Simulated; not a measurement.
# Si2H5 (doublet): PBE, r2SCAN, PBE0, B3LYP, wB97M-V over a scan of the distance Si1–H5 along a hydrogen transfer, cc-pVDZ

Aim: run Si2H5 (doublet) with these functionals over a scan of the distance Si1–H5 along a hydrogen transfer, and hold them against the top wave-function level at the same points.

Method: cc-pVDZ, all electrons in the functionals; program: unnamed code, Gaussian basis.

The runs, in order: PBE, r2SCAN, PBE0, B3LYP, wB97M-V, at 1.485 Å; 1.607 Å; 1.853 Å; 2.098 Å; 2.344 Å.

## (1) The geometry

The geometry derives from fragments relaxed apart (PBE0/def2-TZVP) and kept rigid, so it is no stationary point. A hydrogen atom is moved between rigid fragments.

7 atoms, charge 0, spin multiplicity 2.

Atoms are counted from 1 here; the program's logs count them from 0.

Bond lengths: Si1–H2 1.485 Å, Si1–H3 1.485 Å, Si1–H4 1.485 Å, Si1–H5 1.485 Å, Si6–H7 1.532 Å. Angles: H2–Si1–H3 109.5°, H2–Si1–H4 109.5°, H2–Si1–H5 109.5°, H3–Si1–H4 109.5°, H3–Si1–H5 109.5°, H4–Si1–H5 109.5°.

No dispersion term is added; wB97M-V holds VV10 nonlocal correlation. B3LYP takes the VWN-RPA correlation.

The geometry shown and the zero of energy belong to the point 1.485 Å. The yardstick, UCCSDT(Q), and other wave-function levels (R restricted, U unrestricted, valence and pair active spaces) come from earlier runs.

## (2) PBE, 1.485 Å

File in.yaml:

```yaml
crystal:
  periodic: [false, false, false]
  atoms:
    - {symbol: Si, position_ang: [-1.805063, 0.024363, 0.000001]}
    - {symbol: H, position_ang: [-2.299935, 1.424071, 0.000001]}
    - {symbol: H, position_ang: [-2.299934, -0.675491, 1.212183]}
    - {symbol: H, position_ang: [-2.299935, -0.675491, -1.212182]}
    - {symbol: H, position_ang: [-0.320448, 0.024363, 0.000000]}
    - {symbol: Si, position_ang: [1.978937, 0.024363, -0.000001]}
    - {symbol: H, position_ang: [2.375372, -1.455151, -0.000001]}
basis:
  gaussian: {orbitals: cc-pVDZ}
magnetization: {spin_polarized: true, initial_magnetization: 1}
hamiltonian: {xc: {name: PBE}}
output: {orbitals: {seedname: orbitals}}
```

Run with:

```sh
$ dft run in.yaml --threads 1 --pin off --events-out ev --progress --plain --max-ram 4096MiB --backend cpu
```

Output, cut to the lines that bear on the results:

```text
Functional definition: PBE
  name "PBE"
  cite "Perdew, Burke & Ernzerhof, Phys. Rev. Lett. 77, 3865 (1996) doi:10.1103/PhysRevLett.77.3865"
  parent pbe
[...]
766 factors; their error is unknown
[...]
mean field -15824.52272256 eV, -581.5404838075 hartree, gradient 1.3e-5 eV, S^2 0.754486; 6 other end points of the search recorded, 0 dependent functions left out
reference -15824.52276208 eV, -581.5404852598 hartree; 17, 16 occupied and 44, 45 virtual orbitals, 766 factors
Total energy: -15824.52276208 eV, -581.5404852598 hartree
```

It took 3.9 s on 1 thread of AMD EPYC 7R13, shared host.

From the report: ⟨S²⟩ of the determinant 0.754 (pure doublet: 0.75).

## (3) PBE, 1.607 Å

File in.yaml:

```yaml
crystal:
  periodic: [false, false, false]
  atoms:
    - {symbol: Si, position_ang: [-1.807078, 0.024363, 0.000001]}
    - {symbol: H, position_ang: [-2.301950, 1.424071, 0.000001]}
    - {symbol: H, position_ang: [-2.301949, -0.675491, 1.212183]}
    - {symbol: H, position_ang: [-2.301950, -0.675491, -1.212182]}
    - {symbol: H, position_ang: [-0.200078, 0.024363, 0.000000]}
    - {symbol: Si, position_ang: [1.976922, 0.024363, -0.000001]}
    - {symbol: H, position_ang: [2.373356, -1.455151, -0.000001]}
basis:
  gaussian: {orbitals: cc-pVDZ}
magnetization: {spin_polarized: true, initial_magnetization: 1}
hamiltonian: {xc: {name: PBE}}
output: {orbitals: {seedname: orbitals}}
```

Launched as before.

Output, cut to the lines that bear on the results:

```text
Functional definition: PBE
  name "PBE"
  cite "Perdew, Burke & Ernzerhof, Phys. Rev. Lett. 77, 3865 (1996) doi:10.1103/PhysRevLett.77.3865"
  parent pbe
[...]
766 factors; their error is unknown
[...]
mean field -15824.53717107 eV, -581.5410147804 hartree, gradient 9.7e-6 eV, S^2 0.754611; 6 other end points of the search recorded, 0 dependent functions left out
reference -15824.53721052 eV, -581.5410162302 hartree; 17, 16 occupied and 44, 45 virtual orbitals, 766 factors
Total energy: -15824.53721052 eV, -581.5410162302 hartree
```

It took 3.7 s on 1 thread of AMD EPYC 7R13, shared host.

From the report: ⟨S²⟩ of the determinant 0.755 (pure doublet: 0.75).

From 1.485 Å: -0.3 kcal/mol.

## (4) PBE, 1.853 Å

File in.yaml:

```yaml
crystal:
  periodic: [false, false, false]
  atoms:
    - {symbol: Si, position_ang: [-1.811129, 0.024363, 0.000001]}
    - {symbol: H, position_ang: [-2.306001, 1.424071, 0.000001]}
    - {symbol: H, position_ang: [-2.306000, -0.675491, 1.212183]}
    - {symbol: H, position_ang: [-2.306001, -0.675491, -1.212182]}
    - {symbol: H, position_ang: [0.041871, 0.024363, 0.000000]}
    - {symbol: Si, position_ang: [1.972871, 0.024363, -0.000001]}
    - {symbol: H, position_ang: [2.369306, -1.455151, -0.000001]}
basis:
  gaussian: {orbitals: cc-pVDZ}
magnetization: {spin_polarized: true, initial_magnetization: 1}
hamiltonian: {xc: {name: PBE}}
output: {orbitals: {seedname: orbitals}}
```

The command is unchanged.

Output, cut to the lines that bear on the results:

```text
Functional definition: PBE
  name "PBE"
  cite "Perdew, Burke & Ernzerhof, Phys. Rev. Lett. 77, 3865 (1996) doi:10.1103/PhysRevLett.77.3865"
  parent pbe
[...]
766 factors; their error is unknown
[...]
mean field -15824.22959949 eV, -581.5297117330 hartree, gradient 2.4e-6 eV, S^2 0.756330; 7 other end points of the search recorded, 0 dependent functions left out
reference -15824.22963883 eV, -581.5297131788 hartree; 17, 16 occupied and 44, 45 virtual orbitals, 766 factors
Total energy: -15824.22963883 eV, -581.5297131788 hartree
```

It took 4.8 s on 1 thread of AMD EPYC 7R13, shared host.

From the report: ⟨S²⟩ of the determinant 0.756 (pure doublet: 0.75).

From 1.485 Å: +6.8 kcal/mol.

## (5) PBE, 2.098 Å

File in.yaml:

```yaml
crystal:
  periodic: [false, false, false]
  atoms:
    - {symbol: Si, position_ang: [-1.815163, 0.024363, 0.000001]}
    - {symbol: H, position_ang: [-2.310035, 1.424071, 0.000001]}
    - {symbol: H, position_ang: [-2.310034, -0.675491, 1.212183]}
    - {symbol: H, position_ang: [-2.310035, -0.675491, -1.212182]}
    - {symbol: H, position_ang: [0.282837, 0.024363, 0.000000]}
    - {symbol: Si, position_ang: [1.968837, 0.024363, -0.000001]}
    - {symbol: H, position_ang: [2.365271, -1.455151, -0.000001]}
basis:
  gaussian: {orbitals: cc-pVDZ}
magnetization: {spin_polarized: true, initial_magnetization: 1}
hamiltonian: {xc: {name: PBE}}
output: {orbitals: {seedname: orbitals}}
```

The command is unchanged.

Output, cut to the lines that bear on the results:

```text
Functional definition: PBE
  name "PBE"
  cite "Perdew, Burke & Ernzerhof, Phys. Rev. Lett. 77, 3865 (1996) doi:10.1103/PhysRevLett.77.3865"
  parent pbe
[...]
766 factors; their error is unknown
[...]
mean field -15823.85968086 eV, -581.5161174743 hartree, gradient 1.4e-5 eV, S^2 0.768775; 13 other end points of the search recorded, 0 dependent functions left out
reference -15823.85972086 eV, -581.5161189441 hartree; 17, 16 occupied and 44, 45 virtual orbitals, 766 factors
Total energy: -15823.85972086 eV, -581.5161189441 hartree
```

It took 9 s on 1 thread of AMD EPYC 7R13, shared host.

From the report: ⟨S²⟩ of the determinant 0.769 (pure doublet: 0.75).

From 1.485 Å: +15.3 kcal/mol.

## (6) PBE, 2.344 Å

File in.yaml:

```yaml
crystal:
  periodic: [false, false, false]
  atoms:
    - {symbol: Si, position_ang: [-1.819214, 0.024363, 0.000001]}
    - {symbol: H, position_ang: [-2.314086, 1.424071, 0.000001]}
    - {symbol: H, position_ang: [-2.314085, -0.675491, 1.212184]}
    - {symbol: H, position_ang: [-2.314086, -0.675491, -1.212182]}
    - {symbol: H, position_ang: [0.524786, 0.024363, 0.000000]}
    - {symbol: Si, position_ang: [1.964786, 0.024363, -0.000001]}
    - {symbol: H, position_ang: [2.361220, -1.455151, -0.000001]}
basis:
  gaussian: {orbitals: cc-pVDZ}
magnetization: {spin_polarized: true, initial_magnetization: 1}
hamiltonian: {xc: {name: PBE}}
output: {orbitals: {seedname: orbitals}}
```

Same command.

Output, cut to the lines that bear on the results:

```text
Functional definition: PBE
  name "PBE"
  cite "Perdew, Burke & Ernzerhof, Phys. Rev. Lett. 77, 3865 (1996) doi:10.1103/PhysRevLett.77.3865"
  parent pbe
[...]
766 factors; their error is unknown
[...]
mean field -15823.49603795 eV, -581.5027538437 hartree, gradient 1.9e-5 eV, S^2 0.925066; 13 other end points of the search recorded, 0 dependent functions left out
reference -15823.49607875 eV, -581.5027553431 hartree; 17, 16 occupied and 44, 45 virtual orbitals, 766 factors
Total energy: -15823.49607875 eV, -581.5027553431 hartree
```

Wall time 8 s (1 thread of AMD EPYC 7R13, shared host).

From the report: ⟨S²⟩ of the determinant 0.925 (pure doublet: 0.75).

From 1.485 Å: +23.7 kcal/mol.

## (7) r2SCAN, 1.485 Å

File in.yaml:

```yaml
crystal:
  periodic: [false, false, false]
  atoms:
    - {symbol: Si, position_ang: [-1.805063, 0.024363, 0.000001]}
    - {symbol: H, position_ang: [-2.299935, 1.424071, 0.000001]}
    - {symbol: H, position_ang: [-2.299934, -0.675491, 1.212183]}
    - {symbol: H, position_ang: [-2.299935, -0.675491, -1.212182]}
    - {symbol: H, position_ang: [-0.320448, 0.024363, 0.000000]}
    - {symbol: Si, position_ang: [1.978937, 0.024363, -0.000001]}
    - {symbol: H, position_ang: [2.375372, -1.455151, -0.000001]}
basis:
  gaussian: {orbitals: cc-pVDZ}
magnetization: {spin_polarized: true, initial_magnetization: 1}
hamiltonian: {xc: {name: r2SCAN}}
output: {forces: true}
```

Launched as before.

Output:

```text
Functional definition: r2SCAN
  name "r2SCAN"
  cite "Furness, Kaplan, Ning, Perdew & Sun, J. Phys. Chem. Lett. 11, 8208 (2020) doi:10.1021/acs.jpclett.0c02405"
  cite "Furness, Kaplan, Ning, Perdew & Sun, J. Phys. Chem. Lett. 11, 9248 (2020) doi:10.1021/acs.jpclett.0c03077"
  parent r2scan
  parameter k0 = 0.174
  parameter k1 = 0.065
  parameter a1 = 4.9479
  exchange = r2scan_x(k0 = k0, k1 = k1, a1 = a1)
  correlation = r2scan_c
766 factors; their error is unknown
mean field evaluation 1: about -15830.2433 eV, gradient 8.6e0 eV
mean field evaluation 2: about -15830.5465 eV, gradient 8.6e0 eV
mean field evaluation 4: about -15831.3889 eV, gradient 1.2e0 eV
mean field evaluation 8: about -15831.4083 eV, gradient 4.9e-2 eV
mean field evaluation 16: about -15831.3959 eV, gradient 8.3e-4 eV
mean field evaluation 32: about -15830.7825 eV, gradient 3.8e0 eV
mean field -15831.39593815 eV, -581.7930698216 hartree, gradient 1.3e-5 eV, S^2 0.759039; 6 other end points of the search recorded, 0 dependent functions left out
the calculation of the forces begins
reference -15831.39595101 eV, -581.7930702942 hartree; 17, 16 occupied and 44, 45 virtual orbitals, 766 factors
Total energy: -15831.39595101 eV, -581.7930702942 hartree
Atom 0 at    -1.805063     0.024363     0.000001 Å, force    -0.641802    -0.077401    -0.000000 eV/Å
Atom 1 at    -2.299935     1.424071     0.000001 Å, force     0.067400     0.190769     0.000000 eV/Å
Atom 2 at    -2.299934    -0.675491     1.212183 Å, force     0.015101    -0.096299     0.163403 eV/Å
Atom 3 at    -2.299935    -0.675491    -1.212182 Å, force     0.015101    -0.096299    -0.163403 eV/Å
Atom 4 at    -0.320448     0.024363     0.000000 Å, force     0.767628    -0.044944     0.000000 eV/Å
Atom 5 at     1.978937     0.024363    -0.000001 Å, force    -0.077594     0.414469     0.000000 eV/Å
Atom 6 at     2.375372    -1.455151    -0.000001 Å, force    -0.145834    -0.290296     0.000000 eV/Å
Dipole moment:    -0.273699    -0.041549     0.000000 e Å
```

Run time: 12 s. Hardware: 1 thread of AMD EPYC 7R13, shared host.

From the report: ⟨S²⟩ of the determinant 0.759 (pure doublet: 0.75).

## (8) r2SCAN, 1.607 Å

File in.yaml:

```yaml
crystal:
  periodic: [false, false, false]
  atoms:
    - {symbol: Si, position_ang: [-1.807078, 0.024363, 0.000001]}
    - {symbol: H, position_ang: [-2.301950, 1.424071, 0.000001]}
    - {symbol: H, position_ang: [-2.301949, -0.675491, 1.212183]}
    - {symbol: H, position_ang: [-2.301950, -0.675491, -1.212182]}
    - {symbol: H, position_ang: [-0.200078, 0.024363, 0.000000]}
    - {symbol: Si, position_ang: [1.976922, 0.024363, -0.000001]}
    - {symbol: H, position_ang: [2.373356, -1.455151, -0.000001]}
basis:
  gaussian: {orbitals: cc-pVDZ}
magnetization: {spin_polarized: true, initial_magnetization: 1}
hamiltonian: {xc: {name: r2SCAN}}
```

Launched as before.

Output, cut to the lines that bear on the results:

```text
Functional definition: r2SCAN
  name "r2SCAN"
  cite "Furness, Kaplan, Ning, Perdew & Sun, J. Phys. Chem. Lett. 11, 8208 (2020) doi:10.1021/acs.jpclett.0c02405"
  cite "Furness, Kaplan, Ning, Perdew & Sun, J. Phys. Chem. Lett. 11, 9248 (2020) doi:10.1021/acs.jpclett.0c03077"
  parent r2scan
[...]
766 factors; their error is unknown
[...]
mean field -15831.38706151 eV, -581.7927436111 hartree, gradient 1.1e-5 eV, S^2 0.759030; 6 other end points of the search recorded, 0 dependent functions left out
reference -15831.38707436 eV, -581.7927440833 hartree; 17, 16 occupied and 44, 45 virtual orbitals, 766 factors
Total energy: -15831.38707436 eV, -581.7927440833 hartree
```

Wall time 10 s (1 thread of AMD EPYC 7R13, shared host).

From the report: ⟨S²⟩ of the determinant 0.759 (pure doublet: 0.75).

From 1.485 Å: +0.2 kcal/mol.

## (9) r2SCAN, 1.853 Å

File in.yaml:

```yaml
crystal:
  periodic: [false, false, false]
  atoms:
    - {symbol: Si, position_ang: [-1.811129, 0.024363, 0.000001]}
    - {symbol: H, position_ang: [-2.306001, 1.424071, 0.000001]}
    - {symbol: H, position_ang: [-2.306000, -0.675491, 1.212183]}
    - {symbol: H, position_ang: [-2.306001, -0.675491, -1.212182]}
    - {symbol: H, position_ang: [0.041871, 0.024363, 0.000000]}
    - {symbol: Si, position_ang: [1.972871, 0.024363, -0.000001]}
    - {symbol: H, position_ang: [2.369306, -1.455151, -0.000001]}
basis:
  gaussian: {orbitals: cc-pVDZ}
magnetization: {spin_polarized: true, initial_magnetization: 1}
hamiltonian: {xc: {name: r2SCAN}}
```

The command is unchanged.

Output, cut to the lines that bear on the results:

```text
Functional definition: r2SCAN
  name "r2SCAN"
  cite "Furness, Kaplan, Ning, Perdew & Sun, J. Phys. Chem. Lett. 11, 8208 (2020) doi:10.1021/acs.jpclett.0c02405"
  cite "Furness, Kaplan, Ning, Perdew & Sun, J. Phys. Chem. Lett. 11, 9248 (2020) doi:10.1021/acs.jpclett.0c03077"
  parent r2scan
[...]
766 factors; their error is unknown
[...]
mean field -15831.04111419 eV, -581.7800302814 hartree, gradient 9.0e-6 eV, S^2 0.760269; 6 other end points of the search recorded, 0 dependent functions left out
reference -15831.04112704 eV, -581.7800307535 hartree; 17, 16 occupied and 44, 45 virtual orbitals, 766 factors
Total energy: -15831.04112704 eV, -581.7800307535 hartree
```

Wall time 12 s (1 thread of AMD EPYC 7R13, shared host).

From the report: ⟨S²⟩ of the determinant 0.760 (pure doublet: 0.75).

From 1.485 Å: +8.2 kcal/mol.

## (10) r2SCAN, 2.098 Å

File in.yaml:

```yaml
crystal:
  periodic: [false, false, false]
  atoms:
    - {symbol: Si, position_ang: [-1.815163, 0.024363, 0.000001]}
    - {symbol: H, position_ang: [-2.310035, 1.424071, 0.000001]}
    - {symbol: H, position_ang: [-2.310034, -0.675491, 1.212183]}
    - {symbol: H, position_ang: [-2.310035, -0.675491, -1.212182]}
    - {symbol: H, position_ang: [0.282837, 0.024363, 0.000000]}
    - {symbol: Si, position_ang: [1.968837, 0.024363, -0.000001]}
    - {symbol: H, position_ang: [2.365271, -1.455151, -0.000001]}
basis:
  gaussian: {orbitals: cc-pVDZ}
magnetization: {spin_polarized: true, initial_magnetization: 1}
hamiltonian: {xc: {name: r2SCAN}}
```

Same command.

Output, cut to the lines that bear on the results:

```text
Functional definition: r2SCAN
  name "r2SCAN"
  cite "Furness, Kaplan, Ning, Perdew & Sun, J. Phys. Chem. Lett. 11, 8208 (2020) doi:10.1021/acs.jpclett.0c02405"
  cite "Furness, Kaplan, Ning, Perdew & Sun, J. Phys. Chem. Lett. 11, 9248 (2020) doi:10.1021/acs.jpclett.0c03077"
  parent r2scan
[...]
766 factors; their error is unknown
[...]
mean field -15830.63335803 eV, -581.7650455188 hartree, gradient 1.8e-5 eV, S^2 0.900969; 10 other end points of the search recorded, 0 dependent functions left out
reference -15830.63337092 eV, -581.7650459926 hartree; 17, 16 occupied and 44, 45 virtual orbitals, 766 factors
Total energy: -15830.63337092 eV, -581.7650459926 hartree
```

It took 19 s on 1 thread of AMD EPYC 7R13, shared host.

From the report: ⟨S²⟩ of the determinant 0.901 (pure doublet: 0.75).

From 1.485 Å: +17.6 kcal/mol.

## (11) r2SCAN, 2.344 Å

File in.yaml:

```yaml
crystal:
  periodic: [false, false, false]
  atoms:
    - {symbol: Si, position_ang: [-1.819214, 0.024363, 0.000001]}
    - {symbol: H, position_ang: [-2.314086, 1.424071, 0.000001]}
    - {symbol: H, position_ang: [-2.314085, -0.675491, 1.212184]}
    - {symbol: H, position_ang: [-2.314086, -0.675491, -1.212182]}
    - {symbol: H, position_ang: [0.524786, 0.024363, 0.000000]}
    - {symbol: Si, position_ang: [1.964786, 0.024363, -0.000001]}
    - {symbol: H, position_ang: [2.361220, -1.455151, -0.000001]}
basis:
  gaussian: {orbitals: cc-pVDZ}
magnetization: {spin_polarized: true, initial_magnetization: 1}
hamiltonian: {xc: {name: r2SCAN}}
output: {forces: true}
```

The command is unchanged.

Output:

```text
Functional definition: r2SCAN
  name "r2SCAN"
  cite "Furness, Kaplan, Ning, Perdew & Sun, J. Phys. Chem. Lett. 11, 8208 (2020) doi:10.1021/acs.jpclett.0c02405"
  cite "Furness, Kaplan, Ning, Perdew & Sun, J. Phys. Chem. Lett. 11, 9248 (2020) doi:10.1021/acs.jpclett.0c03077"
  parent r2scan
  parameter k0 = 0.174
  parameter k1 = 0.065
  parameter a1 = 4.9479
  exchange = r2scan_x(k0 = k0, k1 = k1, a1 = a1)
  correlation = r2scan_c
766 factors; their error is unknown
mean field evaluation 1: about -15829.4095 eV, gradient 9.0e0 eV
mean field evaluation 2: about -15825.6249 eV, gradient 1.7e1 eV
mean field evaluation 4: about -15830.1814 eV, gradient 2.6e0 eV
mean field evaluation 8: about -15830.3004 eV, gradient 8.8e-2 eV
mean field evaluation 16: about -15830.3005 eV, gradient 1.6e-4 eV
mean field evaluation 32: about -15830.3003 eV, gradient 1.0e-1 eV
mean field evaluation 64: about -15830.3501 eV, gradient 4.6e-1 eV
mean field -15830.40252676 eV, -581.7565626261 hartree, gradient 2.3e-5 eV, S^2 1.144025; 11 other end points of the search recorded, 0 dependent functions left out
the calculation of the forces begins
reference -15830.40253985 eV, -581.7565631071 hartree; 17, 16 occupied and 44, 45 virtual orbitals, 766 factors
WARN: the results are in doubt because the forces break the atoms' symmetry
Total energy: -15830.40253985 eV, -581.7565631071 hartree
Atom 0 at    -1.819214     0.024363     0.000001 Å, force    -0.132948    -0.028008    -0.184145 eV/Å
Atom 1 at    -2.314086     1.424071     0.000001 Å, force    -0.013208     0.289189     0.007556 eV/Å
Atom 2 at    -2.314085    -0.675491     1.212184 Å, force     0.026945    -0.146260     0.258624 eV/Å
Atom 3 at    -2.314086    -0.675491    -1.212182 Å, force    -0.056549    -0.141481    -0.235059 eV/Å
Atom 4 at     0.524786     0.024363     0.000000 Å, force    -2.083377    -0.291968     0.321107 eV/Å
Atom 5 at     1.964786     0.024363    -0.000001 Å, force     2.600816     0.349973    -0.168001 eV/Å
Atom 6 at     2.361220    -1.455151    -0.000001 Å, force    -0.341680    -0.031446    -0.000084 eV/Å
Dipole moment:     0.040727    -0.060523     0.035692 e Å
In doubt: the forces break the atoms' symmetry
```

It took 16 s on 1 thread of AMD EPYC 7R13, shared host.

From the report: ⟨S²⟩ of the determinant 1.144 (pure doublet: 0.75). The program marks this result as in doubt; its last lines say why.

From 1.485 Å: +22.9 kcal/mol.

## (12) PBE0, 1.485 Å

File in.yaml:

```yaml
crystal:
  periodic: [false, false, false]
  atoms:
    - {symbol: Si, position_ang: [-1.805063, 0.024363, 0.000001]}
    - {symbol: H, position_ang: [-2.299935, 1.424071, 0.000001]}
    - {symbol: H, position_ang: [-2.299934, -0.675491, 1.212183]}
    - {symbol: H, position_ang: [-2.299935, -0.675491, -1.212182]}
    - {symbol: H, position_ang: [-0.320448, 0.024363, 0.000000]}
    - {symbol: Si, position_ang: [1.978937, 0.024363, -0.000001]}
    - {symbol: H, position_ang: [2.375372, -1.455151, -0.000001]}
basis:
  gaussian: {orbitals: cc-pVDZ}
magnetization: {spin_polarized: true, initial_magnetization: 1}
hamiltonian: {xc: {name: PBE0}}
output: {forces: true, orbitals: {seedname: orbitals}}
```

Same command.

Output:

```text
Functional definition: PBE0
  name "PBE0"
  cite "Adamo & Barone, J. Chem. Phys. 110, 6158 (1999) doi:10.1063/1.478522"
  cite "Perdew, Burke & Ernzerhof, Phys. Rev. Lett. 77, 3865 (1996) doi:10.1103/PhysRevLett.77.3865"
  parent pbe
  parameter a = 0.25
  parameter kappa = 0.804
  parameter beta = 0.06672455060314922
  exchange = (1 - a)*pbe_x(kappa = kappa, mu = beta*pi^2/3) + a*exact_x
  correlation = pbe_c(beta = beta)
582 factors; integrals over basis functions are off by at most 1.3e-3 eV
mean field evaluation 1: about -15825.3275 eV, gradient 7.1e0 eV
mean field evaluation 2: about -15825.7309 eV, gradient 3.4e0 eV
mean field evaluation 4: about -15825.8343 eV, gradient 7.2e-1 eV
mean field evaluation 8: about -15825.9061 eV, gradient 3.0e-2 eV
mean field evaluation 16: about -15825.9061 eV, gradient 7.0e-4 eV
mean field evaluation 32: about -15825.8355 eV, gradient 4.1e-1 eV
mean field -15826.27057554 eV, -581.6047162196 hartree, gradient 1.3e-5 eV, S^2 0.756140; 5 other end points of the search recorded, 0 dependent functions left out
the calculation of the forces begins
reference -15826.27060526 eV, -581.6047173119 hartree; 17, 16 occupied and 44, 45 virtual orbitals, 582 factors
Total energy: -15826.27060526 eV, -581.6047173119 hartree
Atom 0 at    -1.805063     0.024363     0.000001 Å, force    -0.592729    -0.071796    -0.000000 eV/Å
Atom 1 at    -2.299935     1.424071     0.000001 Å, force     0.048287     0.216234     0.000000 eV/Å
Atom 2 at    -2.299934    -0.675491     1.212183 Å, force     0.001346    -0.109069     0.185463 eV/Å
Atom 3 at    -2.299935    -0.675491    -1.212182 Å, force     0.001346    -0.109069    -0.185463 eV/Å
Atom 4 at    -0.320448     0.024363     0.000000 Å, force     0.695625    -0.042927    -0.000000 eV/Å
Atom 5 at     1.978937     0.024363    -0.000001 Å, force    -0.026501     0.430355     0.000000 eV/Å
Atom 6 at     2.375372    -1.455151    -0.000001 Å, force    -0.127373    -0.313728    -0.000000 eV/Å
Dipole moment:    -0.249598    -0.035524     0.000000 e Å
```

It took 6 s on 1 thread of AMD EPYC 7R13, shared host.

From the report: ⟨S²⟩ of the determinant 0.756 (pure doublet: 0.75).

(Continued in part 2 of 3.)
